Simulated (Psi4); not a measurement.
# NClO (nitrosyl chloride): BLYP/cc-pVTZ

Aim: the vertical ionisation energy of NClO (nitrosyl chloride) at BLYP/cc-pVTZ, from 2 runs. 

The results are computed with Psi4 1.11.

21 further runs of the same task are left out: 21 that didn't finish.

**Measured values to compare with.**

NIST CCCBDB quotes, for the gas: dipole moment 1.9 D.

The runs below are set against these values where they give the same quantity.

**1. The structure to begin with**

The species is NClO (3 atoms), meant as a singlet with charge 0. As SMILES, `O=NCl`. Geometry: relaxed at PBE0-D4/def2-TZVP.

Bond lengths: O1–N2 1.127 Å, N2–Cl3 1.944 Å. Angles: O1–N2–Cl3 113.9°.

**2. Energy and forces at BLYP/cc-pVTZ**

input.inp reads:

```
memory 2.2 GB

molecule system {
  O
  N 1 r2
  Cl 2 r3 1 a3

  r2 = 1.126583
  r3 = 1.943838
  a3 = 113.93011
  symmetry c1
}

set globals {
  basis                cc-pVTZ
  puream               true
  e_convergence        1e-09
  d_convergence        1e-08
  scf_type             pk
  dft_radial_points    99
  dft_spherical_points 590
}

e, wfn = gradient('blyp', return_wfn=True)
```

Command:

```console
$ psi4 -i input.inp -o input.out -n 1
```

input.out:

```text
[...]
  Running in c1 symmetry.
[...]
  Nuclear repulsion =   86.249460500242350
[...]
  Multiplicity = 1
[...]
  Nalpha       = 16
  Nbeta        = 16
[...]
    Number of basis functions: 94
[...]
   @RKS iter   1:  -590.10266377410926   -1.89310e-01   4.46425e-03 ADIIS/DIIS
[...]
   @RKS iter  12:  -590.16260378419372   -3.86535e-12   4.87672e-09 DIIS
[...]
    Orbital Energies [Eh]
    ---------------------
    Doubly Occupied:
       1A   -100.758747     2A    -18.936436     3A    -14.216028
       4A     -9.174491     5A     -7.006022     6A     -6.999701
       7A     -6.996850     8A     -1.204176     9A     -0.752334
      10A     -0.625646    11A     -0.510191    12A     -0.507263
      13A     -0.475748    14A     -0.282982    15A     -0.271763
      16A     -0.260530
[...]
  @RKS Final Energy:  -590.16260378419372
   => Energetics <=
    Nuclear Repulsion Energy =             86.2494605002423498
    One-Electron Energy =                -983.7452080433625952
    Two-Electron Energy =                 350.9072428168418583
    DFT Exchange-Correlation Energy =     -43.5740990579152694
    Empirical Dispersion Energy =           0.0000000000000000
    VV10 Nonlocal Energy =                  0.0000000000000000
    Total Energy =                       -590.1626037841937205
[...]
 Multipole Moments:
 ------------------------------------------------------------------------------------
     Multipole            Electronic (a.u.)      Nuclear  (a.u.)        Total (a.u.)
 ------------------------------------------------------------------------------------
 L = 1.  Multiply by 2.5417464519 to convert [e a0] to [Debye]
 Dipole X            :          0.2551878           -0.7528396           -0.4976518
 Dipole Y            :         -0.1910294            0.5928822            0.4018529
 Dipole Z            :          0.0000000            0.0000000            0.0000000
 Magnitude           :                                                    0.6396429
[...]
  -Total Gradient:
     Atom            X                  Y                   Z
    ------   -----------------  -----------------  -----------------
       1        0.003481266691    -0.050473441635     0.000000000000
       2        0.015342474140     0.039908880623     0.000000000000
       3       -0.018819879756     0.010561096809    -0.000000000000
[...]
```

Run time: 19 s. Hardware: 1 thread of Intel Xeon Platinum 8488C (Sapphire Rapids), shared host; peak memory 0.96 GiB.

**3. The doublet cation at the same level**

clno.inp reads:

```
memory 2200 mb

molecule {
  1 2
  O      1.000080    -0.338330     0.513880
  N      0.052050    -0.599550    -0.035840
  Cl    -1.052130     0.937900    -0.478040
  symmetry c1
  no_reorient
  no_com
}

set globals {
  basis                cc-pVTZ
  reference            uks
  puream               true
  e_convergence        1e-09
  d_convergence        1e-08
  scf_type             pk
  dft_radial_points    99
  dft_spherical_points 590
  maxiter              100
}

e_tot, wfn = gradient('blyp', return_wfn=True)
oeprop(wfn, 'QUADRUPOLE', 'MULLIKEN_CHARGES', 'WIBERG_LOWDIN_INDICES', title='BLYP')
```

Command:

```console
$ psi4 -i clno.inp -o clno.out -n 1
```

clno.out, shortened:

```text
[...]
  Running in c1 symmetry.
[...]
  Nuclear repulsion =   86.249462462367376
[...]
  Multiplicity = 2
[...]
  Nalpha       = 16
  Nbeta        = 15
[...]
    Number of basis functions: 94
[...]
   @UKS iter   1:  -589.73398259671490    1.79372e-01   2.76003e-03 ADIIS/DIIS
[...]
   @UKS iter  16:  -589.75619197784329   -7.95808e-13   5.57823e-09 DIIS
[...]
   @S^2 Observed:                7.564340698E-01
[...]
  @UKS Final Energy:  -589.75619197784329
   => Energetics <=
    Nuclear Repulsion Energy =             86.2494624623673758
    One-Electron Energy =                -973.3233134920856173
    Two-Electron Energy =                 340.5110301951690417
    DFT Exchange-Correlation Energy =     -43.1933711432940797
    Empirical Dispersion Energy =           0.0000000000000000
    VV10 Nonlocal Energy =                  0.0000000000000000
    Total Energy =                       -589.7561919778432866
[...]
  -Total Gradient:
     Atom            X                  Y                   Z
    ------   -----------------  -----------------  -----------------
       1        0.002656234419     0.032499427797     0.004956656528
       2       -0.021447521839    -0.033614933298    -0.015416007655
       3        0.018787515744     0.001118524157     0.010457600501
[...]
 Multipole Moments:
 ------------------------------------------------------------------------------------
     Multipole            Electronic (a.u.)      Nuclear  (a.u.)        Total (a.u.)
 ------------------------------------------------------------------------------------
 L = 1.  Multiply by 2.5417464519 to convert [e a0] to [Debye]
 Dipole X            :         17.7201141          -17.9924982           -0.2723840
 Dipole Y            :        -16.8202522           17.0846549            0.2644027
 Dipole Z            :          7.9411163           -8.0625543           -0.1214380
 Magnitude           :                                                    0.3985587
 L = 2.  Multiply by 1.3450342976 to convert [e a0^2] to [Debye ang]
 Quadrupole XX       :       -108.0608735           95.8433183          -12.2175552
 Quadrupole XY       :         67.7054195          -70.3527588           -2.6473393
[...]
  Mulliken Charges: (a.u.)
   Center  Symbol    Alpha    Beta     Spin     Total
[...]
```

It took 25 s on 1 thread of Intel Xeon Platinum 8488C (Sapphire Rapids), shared host; peak memory 0.96 GiB.

**4. Summary of results**

Level: BLYP/cc-pVTZ.

```
                                          quantity          value
                        singlet NClO: total energy  -590.16260 Eh
                       singlet NClO: dipole moment         1.63 D
                         singlet NClO: HOMO energy       -7.09 eV
                         singlet NClO: LUMO energy       -4.58 eV
                       singlet NClO: HOMO–LUMO gap        2.51 eV
            singlet NClO: largest force on an atom     2.602 eV/Å
                      doublet cation: total energy  -589.75619 Eh
doublet cation: HOMO energy (highest over α and β)      -15.55 eV
 doublet cation: LUMO energy (lowest over α and β)      -15.04 eV
                              doublet cation: ⟨S²⟩          0.756
          doublet cation: largest force on an atom     2.198 eV/Å
vertical ionisation energy (to the doublet cation)      11.059 eV
```

In words: Removing an electron at fixed nuclei costs 11.06 eV (255 kcal/mol). The largest force (singlet NClO) is 2.60 eV/Å: the shape isn't a stationary point for this species at this level. The negative HOMO energy of the first species, 7.09 eV, lies 3.97 eV below that difference. At BLYP/cc-pVTZ: Experiment gives 1.90 D for the dipole moment (NIST CCCBDB), so the computed value is 0.27 D (14 %) too low.
